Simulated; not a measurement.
**Al2H2 (singlet): PBE0, B3LYP over a scan of the distance Al1–H3, 6-31G**

How well do these functionals follow the top wave-function level for Al2H2 (singlet) over a scan of the distance Al1–H3?

Method: 6-31G, all electrons in the functionals; program: unnamed code, Gaussian basis.

The runs, in order: PBE0, B3LYP, at 1.292 Å; 1.494 Å; 1.622 Å; 1.747 Å; 1.962 Å; 2.206 Å; 2.603 Å; 3.065 Å; 3.533 Å; 4.462 Å; 5.386 Å.

20 further runs of the same task are left out: 13 that didn't finish, 7 set aside as unsound or not needed.

**1. What is computed**

The geometry derives from a PBE0/def2-TZVP stationary point (not a proven minimum). One bond is set to the value named and the two fragments are kept rigid.

4 atoms, charge 0, spin multiplicity 1.

Atoms are counted from 1 here; the program's logs count them from 0.

Bond lengths: Al1–Al2 2.635 Å, Al1–H3 1.622 Å, Al2–H4 1.622 Å. Angles: Al2–Al1–H3 120.2°, Al1–Al2–H4 120.2°.

Coordinates:

```
Al    0.00000   -0.15350    1.30839
Al    0.00000    0.15350   -1.30839
H     0.00000    1.14390    2.28252
H     0.00000   -1.14390   -2.28252
```

No dispersion term is added. B3LYP takes the VWN-RPA correlation.

The geometry shown and the zero of energy belong to the point 1.622 Å. The yardstick, FCI, and other wave-function levels (R restricted, U unrestricted, valence and pair active spaces) come from earlier runs.

**2. PBE0, 1.292 Å**

Contents of in.yaml:

```yaml
crystal:
  periodic: [false, false, false]
  atoms:
    - {symbol: Al, position_ang: [0.000000, -0.148747, 1.311961]}
    - {symbol: Al, position_ang: [0.000000, 0.158261, -1.304817]}
    - {symbol: H, position_ang: [0.000000, 0.884442, 2.087709]}
    - {symbol: H, position_ang: [0.000000, -1.139141, -2.278944]}
basis:
  gaussian: {orbitals: 6-31G}
magnetization: {spin_polarized: true, initial_magnetization: 0}
hamiltonian: {xc: {name: PBE0}}
output: {forces: true, orbitals: {seedname: orbitals}}
```

The run is started by

```sh
> dft run in.yaml --threads 1 --pin off --events-out ev --progress --plain --max-ram 2393MiB
```

Output:

```text
Functional definition: PBE0
  name "PBE0"
  cite "Adamo & Barone, J. Chem. Phys. 110, 6158 (1999) doi:10.1063/1.478522"
  cite "Perdew, Burke & Ernzerhof, Phys. Rev. Lett. 77, 3865 (1996) doi:10.1103/PhysRevLett.77.3865"
  parent pbe
  parameter a = 0.25
  parameter kappa = 0.804
  parameter beta = 0.06672455060314922
  exchange = (1 - a)*pbe_x(kappa = kappa, mu = beta*pi^2/3) + a*exact_x
  correlation = pbe_c(beta = beta)
340 factors; integrals over basis functions are off by at most 1.5e-4 eV
mean field evaluation 1: about -13214.7990 eV, gradient 6.5e0 eV
mean field evaluation 2: about -13215.1331 eV, gradient 2.5e0 eV
mean field evaluation 4: about -13215.1884 eV, gradient 7.1e-1 eV
mean field evaluation 8: about -13215.2189 eV, gradient 5.0e-3 eV
mean field evaluation 16: about -13215.2253 eV, gradient 1.7e-1 eV
mean field evaluation 32: about -13215.2264 eV, gradient 2.2e-5 eV
mean field -13215.22635445 eV, -485.6506109238 hartree, gradient 1.1e-7 eV, S^2 0.165809; 7 other end points of the search recorded, 0 dependent functions left out
the calculation of the forces begins
reference -13215.22638515 eV, -485.6506120519 hartree; 14, 14 occupied and 16, 16 virtual orbitals, 340 factors
Total energy: -13215.22638515 eV, -485.6506120519 hartree
Atom 0 at     0.000000    -0.148747     1.311961 Å, force    -0.000000    -6.312599    -5.036423 eV/Å
Atom 1 at     0.000000     0.158261    -1.304817 Å, force    -0.000000     0.080909     0.306574 eV/Å
Atom 2 at     0.000000     0.884442     2.087709 Å, force     0.000000     6.429461     4.979479 eV/Å
Atom 3 at     0.000000    -1.139141    -2.278944 Å, force     0.000000    -0.197771    -0.249630 eV/Å
Dipole moment:    -0.000000     0.110812     0.151358 e Å
```

It took 4.5 s on 1 thread of Arm Neoverse V1, shared host.

From the report: ⟨S²⟩ of the determinant 0.166 (pure singlet: 0.00).

**3. PBE0, 1.494 Å**

Contents of in.yaml:

```yaml
crystal:
  periodic: [false, false, false]
  atoms:
    - {symbol: Al, position_ang: [0.000000, -0.151655, 1.309777]}
    - {symbol: Al, position_ang: [0.000000, 0.155353, -1.307001]}
    - {symbol: H, position_ang: [0.000000, 1.043069, 2.206811]}
    - {symbol: H, position_ang: [0.000000, -1.142049, -2.281128]}
basis:
  gaussian: {orbitals: 6-31G}
magnetization: {spin_polarized: true, initial_magnetization: 0}
hamiltonian: {xc: {name: PBE0}}
output: {forces: true, orbitals: {seedname: orbitals}}
```

The command is unchanged.

Output, shortened:

```text
Functional definition: PBE0
  name "PBE0"
  cite "Adamo & Barone, J. Chem. Phys. 110, 6158 (1999) doi:10.1063/1.478522"
  cite "Perdew, Burke & Ernzerhof, Phys. Rev. Lett. 77, 3865 (1996) doi:10.1103/PhysRevLett.77.3865"
  parent pbe
[...]
340 factors; integrals over basis functions are off by at most 1.5e-4 eV
[...]
mean field -13216.20951629 eV, -485.6867414550 hartree, gradient 4.2e-7 eV, S^2 0.104931; 4 other end points of the search recorded, 0 dependent functions left out
[...]
reference -13216.20954707 eV, -485.6867425864 hartree; 14, 14 occupied and 16, 16 virtual orbitals, 340 factors
Total energy: -13216.20954707 eV, -485.6867425864 hartree
Atom 0 at     0.000000    -0.151655     1.309777 Å, force    -0.000000    -1.737940    -1.442967 eV/Å
Atom 1 at     0.000000     0.155353    -1.307001 Å, force     0.000000     0.155574     0.239898 eV/Å
Atom 2 at     0.000000     1.043069     2.206811 Å, force    -0.000000     1.812449     1.447426 eV/Å
Atom 3 at     0.000000    -1.142049    -2.281128 Å, force    -0.000000    -0.230083    -0.244356 eV/Å
Dipole moment:    -0.000000     0.047259     0.064672 e Å
```

Run time: 4 s. Hardware: 1 thread of Arm Neoverse V1, shared host.

From the report: ⟨S²⟩ of the determinant 0.105 (pure singlet: 0.00).

**4. PBE0, 1.622 Å**

Contents of in.yaml:

```yaml
crystal:
  periodic: [false, false, false]
  atoms:
    - {symbol: Al, position_ang: [0.000000, -0.153504, 1.308389]}
    - {symbol: Al, position_ang: [0.000000, 0.153504, -1.308389]}
    - {symbol: H, position_ang: [0.000000, 1.143898, 2.282516]}
    - {symbol: H, position_ang: [0.000000, -1.143898, -2.282516]}
basis:
  gaussian: {orbitals: 6-31G}
magnetization: {spin_polarized: true, initial_magnetization: 0}
hamiltonian: {xc: {name: PBE0}}
output: {forces: true, orbitals: {seedname: orbitals}}
```

Launched as before.

Output, shortened:

```text
Functional definition: PBE0
  name "PBE0"
  cite "Adamo & Barone, J. Chem. Phys. 110, 6158 (1999) doi:10.1063/1.478522"
  cite "Perdew, Burke & Ernzerhof, Phys. Rev. Lett. 77, 3865 (1996) doi:10.1103/PhysRevLett.77.3865"
  parent pbe
[...]
340 factors; integrals over basis functions are off by at most 1.5e-4 eV
[...]
mean field -13216.37036902 eV, -485.6926526839 hartree, gradient 4.2e-7 eV, S^2 0.067073; 7 other end points of the search recorded, 0 dependent functions left out
[...]
reference -13216.37039939 eV, -485.6926538000 hartree; 14, 14 occupied and 16, 16 virtual orbitals, 340 factors
Total energy: -13216.37039939 eV, -485.6926538000 hartree
Atom 0 at     0.000000    -0.153504     1.308389 Å, force     0.000000    -0.200593    -0.190759 eV/Å
Atom 1 at     0.000000     0.153504    -1.308389 Å, force     0.000000     0.200593     0.190759 eV/Å
Atom 2 at     0.000000     1.143898     2.282516 Å, force    -0.000000     0.249587     0.242986 eV/Å
Atom 3 at     0.000000    -1.143898    -2.282516 Å, force    -0.000000    -0.249587    -0.242986 eV/Å
Dipole moment:     0.000000     0.000000     0.000000 e Å
```

It took 4.4 s on 1 thread of Arm Neoverse V1, shared host.

From the report: ⟨S²⟩ of the determinant 0.067 (pure singlet: 0.00).

**5. PBE0, 1.747 Å**

Contents of in.yaml:

```yaml
crystal:
  periodic: [false, false, false]
  atoms:
    - {symbol: Al, position_ang: [0.000000, -0.155298, 1.307042]}
    - {symbol: Al, position_ang: [0.000000, 0.151710, -1.309736]}
    - {symbol: H, position_ang: [0.000000, 1.241746, 2.355983]}
    - {symbol: H, position_ang: [0.000000, -1.145692, -2.283863]}
basis:
  gaussian: {orbitals: 6-31G}
magnetization: {spin_polarized: true, initial_magnetization: 0}
hamiltonian: {xc: {name: PBE0}}
output: {orbitals: {seedname: orbitals}}
```

The command is unchanged.

Output, shortened:

```text
Functional definition: PBE0
  name "PBE0"
  cite "Adamo & Barone, J. Chem. Phys. 110, 6158 (1999) doi:10.1063/1.478522"
  cite "Perdew, Burke & Ernzerhof, Phys. Rev. Lett. 77, 3865 (1996) doi:10.1103/PhysRevLett.77.3865"
  parent pbe
[...]
340 factors; integrals over basis functions are off by at most 1.5e-4 eV
[...]
mean field -13216.33420725 eV, -485.6913237634 hartree, gradient 8.6e-6 eV, S^2 0.032306; 4 other end points of the search recorded, 0 dependent functions left out
reference -13216.33423732 eV, -485.6913248685 hartree; 14, 14 occupied and 16, 16 virtual orbitals, 340 factors
Total energy: -13216.33423732 eV, -485.6913248685 hartree
```

Run time: 3.5 s. Hardware: 1 thread of Arm Neoverse V1, shared host.

From the report: ⟨S²⟩ of the determinant 0.032 (pure singlet: 0.00).

From 1.622 Å: +0.8 kcal/mol.

**6. PBE0, 1.962 Å**

Contents of in.yaml:

```yaml
crystal:
  periodic: [false, false, false]
  atoms:
    - {symbol: Al, position_ang: [0.000000, -0.158394, 1.304718]}
    - {symbol: Al, position_ang: [0.000000, 0.148614, -1.312060]}
    - {symbol: H, position_ang: [0.000000, 1.410582, 2.482750]}
    - {symbol: H, position_ang: [0.000000, -1.148788, -2.286187]}
basis:
  gaussian: {orbitals: 6-31G}
magnetization: {spin_polarized: true, initial_magnetization: 0}
hamiltonian: {xc: {name: PBE0}}
output: {orbitals: {seedname: orbitals}}
```

The command is unchanged.

Output, shortened:

```text
Functional definition: PBE0
  name "PBE0"
  cite "Adamo & Barone, J. Chem. Phys. 110, 6158 (1999) doi:10.1063/1.478522"
  cite "Perdew, Burke & Ernzerhof, Phys. Rev. Lett. 77, 3865 (1996) doi:10.1103/PhysRevLett.77.3865"
  parent pbe
[...]
340 factors; integrals over basis functions are off by at most 1.5e-4 eV
[...]
mean field -13216.02947758 eV, -485.6801251545 hartree, gradient 1.4e-6 eV, S^2 0.000000; 2 other end points of the search recorded, 0 dependent functions left out
reference -13216.02950765 eV, -485.6801262597 hartree; 14, 14 occupied and 16, 16 virtual orbitals, 340 factors
Total energy: -13216.02950765 eV, -485.6801262597 hartree
```

Run time: 2.3 s. Hardware: 1 thread of Arm Neoverse V1, shared host.

From the report: ⟨S²⟩ of the determinant 0.000 (pure singlet: 0.00).

From 1.622 Å: +7.9 kcal/mol.

**7. PBE0, 2.206 Å**

Contents of in.yaml:

```yaml
crystal:
  periodic: [false, false, false]
  atoms:
    - {symbol: Al, position_ang: [0.000000, -0.161907, 1.302080]}
    - {symbol: Al, position_ang: [0.000000, 0.145101, -1.314698]}
    - {symbol: H, position_ang: [0.000000, 1.602191, 2.626615]}
    - {symbol: H, position_ang: [0.000000, -1.152301, -2.288825]}
basis:
  gaussian: {orbitals: 6-31G}
magnetization: {spin_polarized: true, initial_magnetization: 0}
hamiltonian: {xc: {name: PBE0}}
output: {orbitals: {seedname: orbitals}}
```

Same command.

Output, shortened:

```text
Functional definition: PBE0
  name "PBE0"
  cite "Adamo & Barone, J. Chem. Phys. 110, 6158 (1999) doi:10.1063/1.478522"
  cite "Perdew, Burke & Ernzerhof, Phys. Rev. Lett. 77, 3865 (1996) doi:10.1103/PhysRevLett.77.3865"
  parent pbe
[...]
340 factors; integrals over basis functions are off by at most 1.5e-4 eV
[...]
mean field -13215.52611897 eV, -485.6616270667 hartree, gradient 2.2e-6 eV, S^2 0.000000; 2 other end points of the search recorded, 0 dependent functions left out
reference -13215.52614903 eV, -485.6616281716 hartree; 14, 14 occupied and 16, 16 virtual orbitals, 340 factors
Total energy: -13215.52614903 eV, -485.6616281716 hartree
```

Run time: 2.2 s. Hardware: 1 thread of Arm Neoverse V1, shared host.

From the report: ⟨S²⟩ of the determinant 0.000 (pure singlet: 0.00).

From 1.622 Å: +19.5 kcal/mol.

**8. PBE0, 2.603 Å**

Contents of in.yaml:

```yaml
crystal:
  periodic: [false, false, false]
  atoms:
    - {symbol: Al, position_ang: [0.000000, -0.167624, 1.297788]}
    - {symbol: Al, position_ang: [0.000000, 0.139384, -1.318990]}
    - {symbol: H, position_ang: [0.000000, 1.913948, 2.860692]}
    - {symbol: H, position_ang: [0.000000, -1.158018, -2.293117]}
basis:
  gaussian: {orbitals: 6-31G}
magnetization: {spin_polarized: true, initial_magnetization: 0}
hamiltonian: {xc: {name: PBE0}}
output: {orbitals: {seedname: orbitals}}
```

Same command.

Output, shortened:

```text
Functional definition: PBE0
  name "PBE0"
  cite "Adamo & Barone, J. Chem. Phys. 110, 6158 (1999) doi:10.1063/1.478522"
  cite "Perdew, Burke & Ernzerhof, Phys. Rev. Lett. 77, 3865 (1996) doi:10.1103/PhysRevLett.77.3865"
  parent pbe
[...]
340 factors; integrals over basis functions are off by at most 1.7e-4 eV
[...]
mean field -13214.67443669 eV, -485.6303283205 hartree, gradient 1.0e-5 eV, S^2 0.157450; 6 other end points of the search recorded, 0 dependent functions left out
reference -13214.67446731 eV, -485.6303294454 hartree; 14, 14 occupied and 16, 16 virtual orbitals, 340 factors
Total energy: -13214.67446731 eV, -485.6303294454 hartree
```

Wall time 2.6 s (1 thread of Arm Neoverse V1, shared host).

From the report: ⟨S²⟩ of the determinant 0.157 (pure singlet: 0.00).

From 1.622 Å: +39.1 kcal/mol.

The fields below are evaluated on a grid from the run's orbitals.

Frontier orbitals at PBE0/6-31G (alpha spin), with the share of their density that lies nearest to each atom:

| orbital | energy (eV) | lies on |
| --- | --- | --- |
| HOMO-1 | -6.75 | H3 54 %; Al1, Al2 about 18 % each; H4 11 % |
| HOMO | -5.70 | Al1 39 %; Al2 30 %; H3 25 % |
| LUMO | -3.17 | Al1, Al2 about 45 % each; H4 7 % |

ELF in a plane through or near 4 of the atoms.

Values, 10 rows by 14 columns:
```
0.00 0.00 0.00 0.00 0.00 0.00 0.13 0.34 0.30 0.06 0.00 0.00 0.00 0.00
0.00 0.00 0.00 0.00 0.00 0.11 0.77 0.92 0.91 0.68 0.09 0.00 0.00 0.00
0.00 0.00 0.00 0.13 0.04 0.10 0.89 0.97 0.78 0.91 0.36 0.04 0.00 0.00
0.00 0.00 0.55 0.99 0.82 0.17 0.84 0.29 0.70 0.67 0.60 0.70 0.14 0.00
0.00 0.00 0.95 1.00 0.99 0.44 0.82 0.22 0.77 0.56 0.89 1.00 0.82 0.00
0.00 0.00 0.98 1.00 0.92 0.56 0.38 0.81 0.25 0.80 1.00 1.00 1.00 0.00
0.00 0.00 0.52 0.90 0.56 0.73 0.26 0.90 0.25 0.65 1.00 1.00 0.98 0.00
0.00 0.00 0.01 0.14 0.62 0.61 0.97 0.95 0.10 0.19 0.98 0.99 0.36 0.00
0.00 0.00 0.00 0.02 0.50 0.94 0.98 0.90 0.08 0.01 0.06 0.06 0.00 0.00
0.00 0.00 0.00 0.00 0.13 0.60 0.67 0.28 0.01 0.00 0.00 0.00 0.00 0.00
```
The map spans 11.6 Å across and 6.8 Å up, centred on the molecule. Atoms in the plane (x, y in Å): Al1 (0.9, 0.8), Al2 (-1.3, -0.6), H3 (3.2, -0.4), H4 (-2.8, 0.1).

On the surface of density 0.002 e/bohr³ the electrostatic potential runs from -1.23 to 2.74 V.

The spin density lies nearest to H3 34 %; Al2 31 % (beta excess); Al1 29 % (both signs).

**9. PBE0, 3.065 Å**

Contents of in.yaml:

```yaml
crystal:
  periodic: [false, false, false]
  atoms:
    - {symbol: Al, position_ang: [0.000000, -0.174276, 1.292793]}
    - {symbol: Al, position_ang: [0.000000, 0.132732, -1.323985]}
    - {symbol: H, position_ang: [0.000000, 2.276749, 3.133093]}
    - {symbol: H, position_ang: [0.000000, -1.164670, -2.298112]}
basis:
  gaussian: {orbitals: 6-31G}
magnetization: {spin_polarized: true, initial_magnetization: 0}
hamiltonian: {xc: {name: PBE0}}
output: {orbitals: {seedname: orbitals}}
```

Same command.

Output, shortened:

```text
Functional definition: PBE0
  name "PBE0"
  cite "Adamo & Barone, J. Chem. Phys. 110, 6158 (1999) doi:10.1063/1.478522"
  cite "Perdew, Burke & Ernzerhof, Phys. Rev. Lett. 77, 3865 (1996) doi:10.1103/PhysRevLett.77.3865"
  parent pbe
[...]
340 factors; integrals over basis functions are off by at most 2.0e-4 eV
[...]
mean field -13214.07497449 eV, -485.6082984907 hartree, gradient 2.4e-6 eV, S^2 0.733875; 11 other end points of the search recorded, 0 dependent functions left out
reference -13214.07500633 eV, -485.6082996610 hartree; 14, 14 occupied and 16, 16 virtual orbitals, 340 factors
Total energy: -13214.07500633 eV, -485.6082996610 hartree
```

Wall time 5.5 s (1 thread of Arm Neoverse V1, shared host).

From the report: ⟨S²⟩ of the determinant 0.734 (pure singlet: 0.00). The determinant is far from a pure spin state, so its energy mixes those of several spin states (harmless only where they are near-degenerate, as at dissociation).

From 1.622 Å: +52.9 kcal/mol.

**10. PBE0, 3.533 Å**

Contents of in.yaml:

```yaml
crystal:
  periodic: [false, false, false]
  atoms:
    - {symbol: Al, position_ang: [0.000000, -0.181014, 1.287733]}
    - {symbol: Al, position_ang: [0.000000, 0.125994, -1.329045]}
    - {symbol: H, position_ang: [0.000000, 2.644261, 3.409032]}
    - {symbol: H, position_ang: [0.000000, -1.171408, -2.303172]}
basis:
  gaussian: {orbitals: 6-31G}
magnetization: {spin_polarized: true, initial_magnetization: 0}
hamiltonian: {xc: {name: PBE0}}
output: {forces: true, orbitals: {seedname: orbitals}}
```

Launched as before.

Output, shortened:

```text
Functional definition: PBE0
  name "PBE0"
  cite "Adamo & Barone, J. Chem. Phys. 110, 6158 (1999) doi:10.1063/1.478522"
  cite "Perdew, Burke & Ernzerhof, Phys. Rev. Lett. 77, 3865 (1996) doi:10.1103/PhysRevLett.77.3865"
  parent pbe
[...]
341 factors; integrals over basis functions are off by at most 2.0e-4 eV
[...]
mean field -13213.84949505 eV, -485.6000122744 hartree, gradient 4.6e-6 eV, S^2 0.954060; 11 other end points of the search recorded, 0 dependent functions left out
[...]
reference -13213.84952836 eV, -485.6000134982 hartree; 14, 14 occupied and 16, 16 virtual orbitals, 341 factors
Total energy: -13213.84952836 eV, -485.6000134982 hartree
Atom 0 at     0.000000    -0.181014     1.287733 Å, force    -0.000000     0.219400     0.682395 eV/Å
Atom 1 at     0.000000     0.125994    -1.329045 Å, force     0.000000     0.219769    -0.210781 eV/Å
Atom 2 at     0.000000     2.644261     3.409032 Å, force     0.000000    -0.208638    -0.155210 eV/Å
Atom 3 at     0.000000    -1.171408    -2.303172 Å, force     0.000000    -0.230531    -0.316404 eV/Å
Dipole moment:    -0.000000    -0.107372    -0.054993 e Å
```

It took 6 s on 1 thread of Arm Neoverse V1, shared host.

From the report: ⟨S²⟩ of the determinant 0.954 (pure singlet: 0.00). The determinant is far from a pure spin state, so its energy mixes those of several spin states (harmless only where they are near-degenerate, as at dissociation).

From 1.622 Å: +58.1 kcal/mol.

**11. PBE0, 4.462 Å**

Contents of in.yaml:

```yaml
crystal:
  periodic: [false, false, false]
  atoms:
    - {symbol: Al, position_ang: [0.000000, -0.194391, 1.277690]}
    - {symbol: Al, position_ang: [0.000000, 0.112617, -1.339088]}
    - {symbol: H, position_ang: [0.000000, 3.373789, 3.956783]}
    - {symbol: H, position_ang: [0.000000, -1.184785, -2.313215]}
basis:
  gaussian: {orbitals: 6-31G}
magnetization: {spin_polarized: true, initial_magnetization: 0}
hamiltonian: {xc: {name: PBE0}}
output: {forces: true, orbitals: {seedname: orbitals}}
```

Launched as before.

Output, shortened:

```text
Functional definition: PBE0
  name "PBE0"
  cite "Adamo & Barone, J. Chem. Phys. 110, 6158 (1999) doi:10.1063/1.478522"
  cite "Perdew, Burke & Ernzerhof, Phys. Rev. Lett. 77, 3865 (1996) doi:10.1103/PhysRevLett.77.3865"
  parent pbe
[...]
341 factors; integrals over basis functions are off by at most 1.5e-4 eV
[...]
mean field -13213.75833227 eV, -485.5966621038 hartree, gradient 4.3e-8 eV, S^2 1.037397; 12 other end points of the search recorded, 0 dependent functions left out
[...]
reference -13213.75836584 eV, -485.5966633375 hartree; 14, 14 occupied and 16, 16 virtual orbitals, 341 factors
Total energy: -13213.75836584 eV, -485.5966633375 hartree
Atom 0 at     0.000000    -0.194391     1.277690 Å, force     0.000000     0.032567     0.556117 eV/Å
Atom 1 at     0.000000     0.112617    -1.339088 Å, force     0.000000     0.216579    -0.219983 eV/Å
Atom 2 at     0.000000     3.373789     3.956783 Å, force    -0.000000    -0.021539    -0.015904 eV/Å
Atom 3 at     0.000000    -1.184785    -2.313215 Å, force    -0.000000    -0.227607    -0.320231 eV/Å
Dipole moment:    -0.000000    -0.025137     0.079683 e Å
```

Run time: 9 s. Hardware: 1 thread of Arm Neoverse V1, shared host.

From the report: ⟨S²⟩ of the determinant 1.037 (pure singlet: 0.00). The determinant is far from a pure spin state, so its energy mixes those of several spin states (harmless only where they are near-degenerate, as at dissociation).

From 1.622 Å: +60.2 kcal/mol.

**12. PBE0, 5.386 Å**

Contents of in.yaml:

```yaml
crystal:
  periodic: [false, false, false]
  atoms:
    - {symbol: Al, position_ang: [0.000000, -0.207695, 1.267700]}
    - {symbol: Al, position_ang: [0.000000, 0.099313, -1.349078]}
    - {symbol: H, position_ang: [0.000000, 4.099390, 4.501585]}
    - {symbol: H, position_ang: [0.000000, -1.198089, -2.323205]}
basis:
  gaussian: {orbitals: 6-31G}
magnetization: {spin_polarized: true, initial_magnetization: 0}
hamiltonian: {xc: {name: PBE0}}
output: {orbitals: {seedname: orbitals}}
```

The command is unchanged.

Output, shortened:

```text
Functional definition: PBE0
  name "PBE0"
  cite "Adamo & Barone, J. Chem. Phys. 110, 6158 (1999) doi:10.1063/1.478522"
  cite "Perdew, Burke & Ernzerhof, Phys. Rev. Lett. 77, 3865 (1996) doi:10.1103/PhysRevLett.77.3865"
  parent pbe
[...]
340 factors; integrals over basis functions are off by at most 1.8e-4 eV
[...]
mean field -13213.74643422 eV, -485.5962248584 hartree, gradient 3.3e-6 eV, S^2 1.042307; 12 other end points of the search recorded, 0 dependent functions left out
reference -13213.74647077 eV, -485.5962262019 hartree; 14, 14 occupied and 16, 16 virtual orbitals, 340 factors
Total energy: -13213.74647077 eV, -485.5962262019 hartree
```

Wall time 7.5 s (1 thread of Arm Neoverse V1, shared host).

From the report: ⟨S²⟩ of the determinant 1.042 (pure singlet: 0.00). The determinant is far from a pure spin state, so its energy mixes those of several spin states (harmless only where they are near-degenerate, as at dissociation).

From 1.622 Å: +60.5 kcal/mol.

(Part 1 of 2 ends here.)
